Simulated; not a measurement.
Rock-salt NaBr, treated with r²SCAN50 (plane waves, PAW).

Numerical settings: plane-wave cutoff 520 eV, 8×8×8 k mesh, Fermi–Dirac smearing 0.01 eV, scalar-relativistic PAW data made under PBE.

The direct gap at Γ against volume; x = 100 ln(V/26.162 Å³). One gap is withheld.

```json
[
 {"V (Å³/atom)": "24.556", "x": "-6.34", "gap (eV)": "8.415"},
 {"V (Å³/atom)": "25.202", "x": "-3.74", "gap (eV)": "8.312"},
 {"V (Å³/atom)": "25.849", "x": "-1.20", "gap (eV)": "8.215"},
 {"V (Å³/atom)": "26.162", "x": "0.00", "gap (eV)": "8.170"},
 {"V (Å³/atom)": "26.495", "x": "1.26", "gap (eV)": "8.124"},
 {"V (Å³/atom)": "27.141", "x": "3.67", "gap (eV)": "?"}
]
```

Fit a straight line to the rows shown, give the volume deformation potential and predict the withheld gap.

Means of the 5 rows: x̄ = -2.004, ȳ = 8.2472 eV. Σ(x − x̄)(y − ȳ) = -1.4228 and Σ(x − x̄)² = 37.131, so the slope is -0.0383 eV per unit of x, and dE_g/d ln V = -3.8 eV. At x = 3.67: 8.2472 + (-0.0383) × (3.67 − (-2.004)) = 8.030 eV. The run gives 8.039 eV, 0.009 eV above the line, as the curve bends the same way over all rows.

Measured, for comparison: band gap 7.1 eV (temperature not stated, no zero-point or thermal correction; as tabulated in Aguado et al. (1998), arXiv:cond-mat/9809176).

Spin–orbit coupling is not included.
